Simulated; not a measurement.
**SiO2 (singlet): one geometry, many settings at a displaced geometry (v1)**

What do other methods and options give for SiO2 (singlet) at this geometry, and how long do they take?

The runs use an electronic-structure code, Gaussian basis; the settings change from run to run.

29 further runs of the same task are left out: 11 for a known fault of the program, 9 that didn't finish, 9 set aside as unsound or not needed.

## 1. The geometry

The geometry is a PBE0/def2-TZVP stationary point (not a proven minimum) with its atoms shifted at random (size 0.040 Å).

3 atoms, charge 0, spin multiplicity 1.

Atoms are counted from 1 here; the program's logs count them from 0.

Bond lengths: Si1–O2 1.517 Å, Si1–O3 1.454 Å. Angles: O2–Si1–O3 177.9°.

## 2. HF/aug-cc-pVDZ

in.yaml

```yaml
crystal:
  periodic: [false, false, false]
  atoms:
    - {symbol: Si, position_ang: [-0.015433, -0.009008, 0.021640]}
    - {symbol: O, position_ang: [-0.016266, -0.025151, -1.495513]}
    - {symbol: O, position_ang: [0.031698, 0.034159, 1.473873]}
basis:
  gaussian: {orbitals: aug-cc-pVDZ, fitting: {mean_field: def2-universal-jkfit}}
magnetization: {spin_polarized: false}
hamiltonian: {xc: hf}
output: {forces: true, orbitals: {seedname: orbitals}}
```

The run is started by

```sh
$ dft run in.yaml --threads 1 --pin off --events-out ev --progress --plain --max-ram 2393MiB
```

Standard output:

```text
Functional definition: HF
  name "HF"
  cite "Fock, Z. Phys. 61, 126 (1930) doi:10.1007/BF01340294"
  parent pbe
  exchange = exact_x
  correlation = 0
282 factors; integrals over basis functions are off by at most 2.2e-1 eV
mean field evaluation 1: about -11930.6314 eV, gradient 5.5e1 eV
mean field evaluation 2: about -11932.0740 eV, gradient 4.8e1 eV
mean field evaluation 4: about -11936.2302 eV, gradient 1.1e0 eV
mean field evaluation 8: about -11936.2365 eV, gradient 1.0e-5 eV
mean field -11936.23653557 eV, -438.6486020105 hartree, gradient 1.0e-5 eV, S^2 0.000000; 0 other end points of the search recorded, 0 dependent functions left out
the calculation of the forces begins
reference -11936.23653557 eV, -438.6486020105 hartree; 15, 15 occupied and 58, 58 virtual orbitals, 282 factors
Total energy: -11936.23653557 eV, -438.6486020105 hartree
Atom 0 at    -0.015433    -0.009008     0.021640 Å, force     0.033939    -0.026158    -4.505354 eV/Å
Atom 1 at    -0.016266    -0.025151    -1.495513 Å, force    -0.078019    -0.040226     0.624672 eV/Å
Atom 2 at     0.031698     0.034159     1.473873 Å, force     0.044080     0.066384     3.880681 eV/Å
Dipole moment:    -0.033413    -0.019441     0.052894 e Å
```

It took 0.21 s on 1 thread of Arm Neoverse V2, shared host.

## 3. MP2 on UHF/cc-pVDZ

in.yaml

```yaml
crystal:
  periodic: [false, false, false]
  atoms:
    - {symbol: Si, position_ang: [-0.015433, -0.009008, 0.021640]}
    - {symbol: O, position_ang: [-0.016266, -0.025151, -1.495513]}
    - {symbol: O, position_ang: [0.031698, 0.034159, 1.473873]}
basis:
  gaussian: {orbitals: cc-pVDZ}
magnetization: {spin_polarized: true, initial_magnetization: 0}
correlation: {method: mp2, electrons: all}
output: {forces: true}
```

Launched as before.

Standard output:

```text
Functional definition: HF
  name "HF"
  cite "Fock, Z. Phys. 61, 126 (1930) doi:10.1007/BF01340294"
  parent pbe
  exchange = exact_x
  correlation = 0
443 factors; integrals over basis functions are off by at most 4.2e-4 eV
mean field evaluation 1: about -11930.3853 eV, gradient 3.6e1 eV
mean field evaluation 2: about -11930.4315 eV, gradient 3.6e1 eV
mean field evaluation 4: about -11935.5814 eV, gradient 1.4e0 eV
mean field evaluation 8: about -11935.6186 eV, gradient 9.1e-2 eV
mean field -11935.61875971 eV, -438.6258991664 hartree, gradient 1.9e-6 eV, S^2 0.000000; 0 other end points of the search recorded, 0 dependent functions left out
reference -11935.61875971 eV, -438.6258991664 hartree; 15, 15 occupied and 31, 31 virtual orbitals, 443 factors
second order -13.00599860 eV of doubles, -0.00000000 eV of singles
the calculation of the forces begins
mean field evaluation 16: about -11935.5160 eV, gradient 3.7e-1 eV
Total energy: -11948.62475831 eV, -439.1038607993 hartree
Atom 0 at    -0.015433    -0.009008     0.021640 Å, force    -0.091461    -0.103473    -4.728985 eV/Å
Atom 1 at    -0.016266    -0.025151    -1.495513 Å, force    -0.061776    -0.057027    -1.946810 eV/Å
Atom 2 at     0.031698     0.034159     1.473873 Å, force     0.153236     0.160499     6.675795 eV/Å
Dipole moment:    -0.022930    -0.013489     0.021970 e Å
```

It took 0.66 s on 1 thread of Arm Neoverse V2, shared host.

From the report: ⟨S²⟩ of the determinant 0.000 (pure singlet: 0.00).

## 4. CASSCF(4,4)/cc-pVDZ

Edit in.yaml of step 3 so:

```diff
@@ -8,4 +8,6 @@
   gaussian: {orbitals: cc-pVDZ}
-magnetization: {spin_polarized: true, initial_magnetization: 0}
-correlation: {method: mp2, electrons: all}
+hamiltonian: {pseudopotentials: {relativity: none}}
+correlation: {active_space: {window: {electrons: 4, orbitals: 4}}}
+accuracy: high
+scf: {lower_state_search: off}
 output: {forces: true}
```

The command is unchanged.

Standard output:

```text
Functional definition: HF
  name "HF"
  cite "Fock, Z. Phys. 61, 126 (1930) doi:10.1007/BF01340294"
  parent pbe
  exchange = exact_x
  correlation = 0
these checks for a lower state are left out or cut short: stability, starts, cluster_reference, orbital_swaps, neighbouring_geometries, increment
879 factors; integrals over basis functions are off by at most 3.0e-9 eV
mean field evaluation 1: about -11930.4427 eV, gradient 5.1e1 eV
mean field evaluation 2: about -11930.4592 eV, gradient 5.1e1 eV
mean field evaluation 4: about -11935.5918 eV, gradient 2.0e0 eV
mean field evaluation 8: about -11935.6188 eV, gradient 1.4e-1 eV
mean field -11935.61896164 eV, -438.6259065871 hartree, gradient 2.4e-8 eV, S^2 0.000000; 0 other end points of the search recorded, 0 dependent functions left out
reference -11935.61896164 eV, -438.6259065871 hartree; 15, 15 occupied and 31, 31 virtual orbitals, 879 factors
state -11937.32342986 eV, -438.6885446390 hartree
the calculation of the forces begins
Total energy: -11937.32342986 eV, -438.6885446390 hartree
Atom 0 at    -0.015433    -0.009008     0.021640 Å, force    -0.344192    -0.241653    -3.469001 eV/Å
Atom 1 at    -0.016266    -0.025151    -1.495513 Å, force     0.107424     0.060523    -0.362064 eV/Å
Atom 2 at     0.031698     0.034159     1.473873 Å, force     0.236768     0.181130     3.831065 eV/Å
Dipole moment:     0.004380     0.001852    -0.074533 e Å
Checks for a lower state left out: stability, starts, cluster_reference, orbital_swaps, neighbouring_geometries, increment
```

Run time: 1.2 s. Hardware: 1 thread of Arm Neoverse V2, shared host.

From the report: 36 determinants; active occupations 1.97, 1.96, 0.04, 0.03.

## 5. NEVPT2(4,2)/cc-pVDZ

in.yaml

```yaml
crystal:
  periodic: [false, false, false]
  atoms:
    - {symbol: Si, position_ang: [-0.015433, -0.009008, 0.021640]}
    - {symbol: O, position_ang: [-0.016266, -0.025151, -1.495513]}
    - {symbol: O, position_ang: [0.031698, 0.034159, 1.473873]}
basis:
  gaussian: {orbitals: cc-pVDZ}
correlation: {method: sc_nevpt2, electrons: outside_noble_gas, active_space: {window: {electrons: 4, orbitals: 2}}}
accuracy: high
```

Same command.

Standard output:

```text
Functional definition: HF
  name "HF"
  cite "Fock, Z. Phys. 61, 126 (1930) doi:10.1007/BF01340294"
  parent pbe
  exchange = exact_x
  correlation = 0
879 factors; integrals over basis functions are off by at most 3.0e-9 eV
mean field evaluation 1: about -11930.4427 eV, gradient 5.1e1 eV
mean field evaluation 2: about -11930.4592 eV, gradient 5.1e1 eV
mean field evaluation 4: about -11935.5918 eV, gradient 2.0e0 eV
mean field evaluation 8: about -11935.6188 eV, gradient 1.4e-1 eV
mean field -11935.61896164 eV, -438.6259065871 hartree, gradient 2.4e-8 eV, S^2 0.000000; 0 other end points of the search recorded, 0 dependent functions left out
reference -11935.61896164 eV, -438.6259065871 hartree; 15, 15 occupied and 31, 31 virtual orbitals, 879 factors
state -11935.61896164 eV, -438.6259065871 hartree
state -11935.61896164 eV, -438.6259065871 hartree; corrected -11948.10001427 eV, -439.0845768114 hartree
WARN: 2 active orbitals are nearly empty or full. The corrections depend on them more than the energy does, and are more stable in an active space without them
Total energy: -11948.10001427 eV, -439.0845768114 hartree
```

Wall time 0.96 s (1 thread of Arm Neoverse V2, shared host).

From the report: 1 determinant; active occupations 2.00, 2.00. The report marks this result as in doubt.

## 6. BCCD(T) on RHF/cc-pVDZ

Edit in.yaml of step 5 so:

```diff
@@ -8,3 +8,5 @@
   gaussian: {orbitals: cc-pVDZ}
-correlation: {method: sc_nevpt2, electrons: outside_noble_gas, active_space: {window: {electrons: 4, orbitals: 2}}}
+magnetization: {spin_polarized: false}
+hamiltonian: {pseudopotentials: {relativity: scalar}}
+correlation: {method: bccd_t, electrons: all}
 accuracy: high
```

The command is unchanged.

Standard output:

```text
Functional definition: HF
  name "HF"
  cite "Fock, Z. Phys. 61, 126 (1930) doi:10.1007/BF01340294"
  parent pbe
  exchange = exact_x
  correlation = 0
877 factors; integrals over basis functions are off by at most 2.8e-9 eV
mean field evaluation 1: about -11947.8767 eV, gradient 5.1e1 eV
mean field evaluation 2: about -11947.8932 eV, gradient 5.1e1 eV
mean field evaluation 4: about -11953.0117 eV, gradient 2.0e0 eV
mean field evaluation 8: about -11953.0385 eV, gradient 1.4e-1 eV
mean field evaluation 16: about -11949.3682 eV, gradient 4.5e1 eV
mean field -11953.03863708 eV, -439.2660678522 hartree, gradient 2.4e-8 eV, S^2 0.000000; 0 other end points of the search recorded, 0 dependent functions left out
reference -11953.03863708 eV, -439.2660678522 hartree; 15, 15 occupied and 31, 31 virtual orbitals, 877 factors
second order -13.01324434 eV of doubles, -0.00000000 eV of singles
cycle   1  -12.18060229 eV  change    8.3e-1 eV  update   1.5e-1
cycle   2  -12.68536020 eV  change   -5.0e-1 eV  update   6.6e-2
cycle   3  -12.80356602 eV  change   -1.2e-1 eV  update   2.7e-2
cycle   4  -12.78580072 eV  change    1.8e-2 eV  update   9.3e-3
cycle   5  -12.77822967 eV  change    7.6e-3 eV  update   2.0e-3
cycle   6  -12.77707095 eV  change    1.2e-3 eV  update   1.1e-3
cycle   7  -12.77730791 eV  change   -2.4e-4 eV  update   3.6e-4
cycle   8  -12.77721563 eV  change    9.2e-5 eV  update   1.5e-4
cycle   9  -12.77706269 eV  change    1.5e-4 eV  update   5.9e-5
cycle  10  -12.77712610 eV  change   -6.3e-5 eV  update   2.2e-5
cycle  11  -12.77710672 eV  change    1.9e-5 eV  update   9.4e-6
cycle  12  -12.77711224 eV  change   -5.5e-6 eV  update   4.2e-6
cycle  13  -12.77711764 eV  change   -5.4e-6 eV  update   1.7e-6
cycle  14  -12.77711514 eV  change    2.5e-6 eV  update   6.8e-7
cycle  15  -12.77711642 eV  change   -1.3e-6 eV  update   3.2e-7
cycle  16  -12.77711628 eV  change    1.4e-7 eV  update   1.8e-7
cycle  17  -12.77711603 eV  change    2.4e-7 eV  update   1.1e-7
cycle  18  -12.77711606 eV  change   -2.7e-8 eV  update   6.0e-8
cycle  19  -12.77711406 eV  change    2.0e-6 eV  update   1.9e-7
cycle  20  -12.77711435 eV  change   -2.9e-7 eV  update   8.4e-8
cycle  21  -12.77711429 eV  change    6.3e-8 eV  update   2.6e-8
cycle  22  -12.77711427 eV  change    1.5e-8 eV  update   1.1e-8
cycle  23  -12.77711428 eV  change   -3.6e-9 eV  update   4.8e-9
cycle  24  -12.77711428 eV  change   -2.1e-9 eV  update   2.2e-9
cycle  25  -12.77711428 eV  change   9.6e-10 eV  update  7.2e-10
perturbative correction -0.57151149 eV, -0.0210026600 hartree
Total energy: -11966.38726285 eV, -439.7566208013 hartree
Relativity: scalar
```

It took 2.6 s on 1 thread of Arm Neoverse V2, shared host.

From the report: correlation -13.3486 eV; largest double amplitude 0.05.

## 7. The runs in one table

 † marks a result that the program doubts.

| level | correlated | functions | energy (eV) | time |
| --- | --- | --- | --- | --- |
| HF/aug-cc-pVDZ |  | 73 | -11936.2365 | 0.21 s |
| MP2 on UHF/cc-pVDZ | all | 46 | -11948.6248 | 0.66 s |
| CASSCF(4,4)/cc-pVDZ |  | 46 | -11937.3234 | 1.2 s |
| NEVPT2(4,2)/cc-pVDZ † | outside noble gas | 46 | -11948.1000 | 0.96 s |
| BCCD(T) on RHF/cc-pVDZ (relativity set) | all | 46 | -11966.3873 | 2.6 s |

## 8. Summary of results

```
quantity                                           value
    runs                                               5
quickest                          HF/aug-cc-pVDZ, 0.21 s
 slowest  BCCD(T) on RHF/cc-pVDZ (relativity set), 2.6 s
```

Total energies in different bases, with other cores or another treatment of relativity can't be set against each other. BCCD(T) on RHF/cc-pVDZ (relativity set) took 13 times as long as HF/aug-cc-pVDZ; the jobs differ in more than the method.
